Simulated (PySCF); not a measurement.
PBE against other levels and measurement: rock-salt LiH

Programs: PySCF.

Problem. For which of these properties of rock-salt LiH does PBE miss the measurement, in which direction and by how much: lattice constant a, bulk modulus, cohesive energy?

Solution. PBE is well off the measurement for the lattice constant a (+0.68 %), though only just past the bound, and the computed value is itself uncertain by about 0.02 Å.  In between: bulk modulus (-11.0 %), cohesive energy (-0.13 eV/atom).

```tsv
property	PBE	PBE0	CCSD(T)	reference	PBE less reference
lattice constant a (Å)	4.006	3.999	4.024	3.979	+0.68 %
bulk modulus (GPa)	35.7	37.6	36.6	40.1	-11.0 %
cohesive energy (eV/atom)	2.36	2.37	2.51	2.49	-0.13 eV/atom
```

Called good within 0.30 % for the lattice constant a, 5.0 % for the bulk modulus, 0.10 eV/atom for the cohesive energy (and 5 % of it).

Called well off beyond 0.62 % for the lattice constant a, 12.5 % for the bulk modulus, 0.25 eV/atom for the cohesive energy (bounds picked here from the quality of each reference).

Differences are worked out from the printed values.

The references are measured values: lattice constant a corrected to a static lattice, bulk modulus corrected to a static lattice, cohesive energy corrected to a static lattice.

Each level is at its own relaxed cell. The CCSD(T) values leave the Li 1s shell out of the correlation, so their distance from the measurement isn't that of CCSD(T) with all electrons correlated. They are uncertain by about 0.02 Å, 3 % in the bulk modulus and 0.12 eV/atom. The PBE and PBE0 values are uncertain by about 0.02 Å, 3 % and 0.04 eV/atom, and only the PBE0 values lack a correction from pseudopotentials to all electrons, so the small gaps between PBE and PBE0 in lattice constant and cohesive energy aren't resolved.

References as tabulated in Mejia-Rodriguez and Trickey (2018), arXiv:1807.09216.
